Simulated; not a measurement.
We consider CaCl₂ (Pnnm, No. 58), described by Hartree–Fock (PAW).

Numerical settings: plane-wave cutoff 460 eV, 6×4×4 k mesh (along the axes of the cell as run), Fermi–Dirac smearing 0.01 eV, scalar-relativistic PAW data made under PBE.

Cell (measured lattice):

CaCl₂ is taken in the orthorhombic space group Pnnm (No. 58), Pearson symbol oP6. Cell: a = 6.240 Å, b = 6.430 Å, c = 4.200 Å, α = 90.00°, β = 90.00°, γ = 90.00°. Ca on 2a sees 6 Cl at 2.704–2.765 Å (octahedral). Cl on 4g sees 3 Ca at 2.704–2.765 Å (trigonal planar). (Neighbours: up to the widest gap in distance over summed covalent radii, below 1.35, at either atom; cation-cation and far metal-metal contacts left out.)

Q: Give the computed band gap.

A: 
band gap: 14.07 eV (on the SCF k mesh) (direct)

Measured, for comparison: band gap 6.9 eV (temperature not stated, not corrected to a static lattice; as tabulated in Aguado et al. (1999), arXiv:cond-mat/9901145). Computed (rounded) less measured: band gap +7.17 eV.

Note: cell and atoms aren't relaxed at this level (largest force component 0.14 eV/Å, pressure 3.7 GPa).

Static lattice: no zero-point or thermal effects.

The result took about 5 core-minutes (a rough figure).
